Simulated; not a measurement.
Ge:
Space group Fd-3m, origin choice 1 (No. 227); a = 5.700 Å, b = 5.700 Å, c = 5.700 Å, α = 90.00°, β = 90.00°, γ = 90.00°

```json
[
 {"atom": "Ge", "site": "8a", "symmetry": "-43m", "x": "0.0000", "y": "0.0000", "z": "0.0000"}
]
```
(The calculation used a cell of 2 atoms; values per cell refer to that cell.)

Relaxed with PBE+D3(BJ). DFT-PBE+D3(BJ) with PAW potentials gives no gap.

### Question
What gap does HSE06 give on the same cell (PAW)?

### Answer
0.64 eV. The hybrid was solved on a coarser mesh and at special points; its gap is the smallest among all of these. On such a mesh it can open a false gap in a semimetal.

```
k  v1 PBE+D3(BJ)  c1 PBE+D3(BJ)  v1 HSE06  c1 HSE06
-  -------------  -------------  --------  --------
Γ           0.00           0.00      0.00      0.64
X          -3.00           0.78         …         …
L          -1.37           0.11         …         …
W          -3.80           4.23         …         …
K          -2.57           1.17         …         …
```

### Question
Top valence (v1) and lowest conduction level (c1) in eV from each method's valence maximum (which need not be a listed point): supply the withheld HSE06 values.

### Answer

- L, v1 HSE06: -1.49
- L, c1 HSE06: 0.73
- K, v1 HSE06: -2.80
- K, c1 HSE06: 1.72
- W, v1 HSE06: -4.13
- W, c1 HSE06: 5.11
- X, v1 HSE06: -3.28
- X, c1 HSE06: 1.29

Cost on shared cores: the PBE+D3(BJ) run (SCF on a 12×12×12 mesh, then bands and DOS) roughly 13 core-seconds, the HSE06 run (SCF on 6×6×6, then a few points) very roughly 70 core-seconds; the tasks are unlike.

The PBE+D3(BJ) relaxation kept the symmetry of its start. The measured gap is 0.79 eV (static lattice; measured zero-point renormalisation of 52 meV added back; as given in Anna Miglio, Véronique Brousseau-Couture, Emile Godbout et al., npj Computational Materials (2020), arXiv:2011.12765), which this level misses. Scalar-relativistic: spin–orbit coupling is off unless named, which matters more the heavier the elements.

Potentials: the later of the program's two PAW sets.
